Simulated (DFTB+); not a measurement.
DFTB+ input (SCC-DFTB): The folder sk holds the Slater-Koster set scc that CP2K ships.

```
Geometry = xyzFormat {
2

C     -0.00000000    -0.00000000    -0.63123354
N      0.00000000     0.00000000     0.54105732
}
Hamiltonian = DFTB {
  SCC = Yes
  SCCTolerance = 1e-8
  MaxSCCIterations = 300
  Charge = 1
  SlaterKosterFiles = Type2FileNames {
    Prefix = "sk/"
    Separator = ""
    Suffix = ".spl"
    LowerCaseTypeName = Yes
  }
  MaxAngularMomentum {
    C = "p"
    N = "p"
  }
  Filling = Fermi { Temperature [K] = 0 }
}
ParserOptions { ParserVersion = 14 }
```

Output:

```
|===============================================================================
|
|  DFTB+ development version
|
|  Copyright (C) 2006 - 2025  DFTB+ developers group
|
|===============================================================================
|
|  When publishing results obtained with DFTB+, please cite the following
|  reference:
|
|    Recent Developments in DFTB+, a Software Package for Efficient Atomistic
|    Quantum Mechanical Simulations, J. Phys. Chem. A 129, 5373−5390 (2025).
|    [https://doi.org/10.1021/acs.jpca.5c01146]
|
|  You should also cite additional publications crediting the parametrization
|  data you use. Please consult the documentation of the SK-files for the
|  references.
|
|===============================================================================

Reading input file 'dftb_in.hsd'
Parser version: 14

--------------------------------------------------------------------------------
Reading SK-files:
./sk/cc.spl
./sk/cn.spl
./sk/nn.spl
Done.

Processed input in HSD format written to 'dftb_pin.hsd'

Starting initialization...
--------------------------------------------------------------------------------
WARNING!
-> Dipole printed for a charged system : origin dependent quantity
Mode:                        Static calculation
Self consistent charges:     Yes
SCC-tolerance:                 0.100000E-07
Max. scc iterations:                    300
Shell resolved Hubbard:      No
Spin polarisation:           No
Nr. of up electrons:             4.000000
Nr. of down electrons:           4.000000
Periodic boundaries:         No
Electronic solver:           Relatively robust
Mixer:                       Broyden mixer
Mixing parameter:                  0.200000
Nr. of chrg. vec. in memory:            300
Max. SCC-cycles:                        300
Electronic temperature:              0.100000E-07 H      0.272114E-06 eV
Initial charges:             Set automatically (system chrg:   0.100E+01)
Included shells:             C:  s, p
                             N:  s, p
Extra options:
                             Mulliken analysis

--------------------------------------------------------------------------------

***  Geometry step: 0

 iSCC Total electronic   Diff electronic      SCC error
    1   -0.36362696E+01    0.00000000E+00    0.89049223E+00
    2   -0.36915223E+01   -0.36362696E+01    0.28302905E+00
    3   -0.36978862E+01   -0.55252752E-01    0.21887727E-01
    4   -0.36979247E+01   -0.63638546E-02    0.12338742E-02
    5   -0.36979248E+01   -0.38519893E-04    0.25782475E-05
>> Charges saved for restart in charges.bin
    6   -0.36979248E+01   -0.12272973E-06    0.16816415E-09

Total Energy:                       -3.4402008819 H          -93.6126 eV
Extrapolated to 0K:                 -3.4402008819 H          -93.6126 eV
Total Mermin free energy:           -3.4402008819 H          -93.6126 eV
Force related energy:               -3.4402008819 H          -93.6126 eV

 Fermi distribution function

Calculation with static geometry

********************************************************************************
 iSCC Total electronic   Diff electronic      SCC error
    6   -0.36979248E+01   -0.12272973E-06    0.16816415E-09
********************************************************************************

 Total charge:     1.00000000

 Atomic gross charges (e)
 Atom           Charge
    1       0.69966372
    2       0.30033628

Nr. of electrons (up):      8.00000000
Atom populations (up)
 Atom       Population
    1       3.30033628
    2       4.69966372

l-shell populations (up)
 Atom Sh.   l       Population
    1   1   0       1.34781173
    1   2   1       1.95252455
    2   1   0       1.61151841
    2   2   1       3.08814532

Orbital populations (up)
 Atom Sh.   l   m       Population  Label
    1   1   0   0       1.34781173  s
    1   2   1  -1       0.81433628  p_y
    1   2   1   0       0.32385198  p_z
    1   2   1   1       0.81433628  p_x
    2   1   0   0       1.61151841  s
    2   2   1  -1       1.18566372  p_y
    2   2   1   0       0.71681788  p_z
    2   2   1   1       1.18566372  p_x

Fermi level:                        -0.7290840862 H          -19.8394 eV
Band energy:                        -7.0243799002 H         -191.1431 eV
TS:                                  0.0000000000 H            0.0000 eV
Band free energy (E-TS):            -7.0243799002 H         -191.1431 eV
Extrapolated E(0K):                 -7.0243799002 H         -191.1431 eV
Input / Output electrons (q):      8.0000000000      8.0000000000

Energy H0:                          -3.8945742034 H         -105.9768 eV
Energy SCC:                          0.1966493793 H            5.3511 eV
Total Electronic energy:            -3.6979248241 H         -100.6257 eV
Repulsive energy:                    0.2577239422 H            7.0130 eV
Total energy:                       -3.4402008819 H          -93.6126 eV
Extrapolated to 0:                  -3.4402008819 H          -93.6126 eV
Total Mermin free energy:           -3.4402008819 H          -93.6126 eV
Force related energy:               -3.4402008819 H          -93.6126 eV

Non-constrained calculation

SCC converged

Warning: dipole moment is not defined absolutely!
Dipole moment:    0.00000000    0.00000000   -0.52752091 au
Dipole moment:    0.00000000    0.00000000   -1.34082453 Debye
```

The dipole moment of an ion depends on the origin.
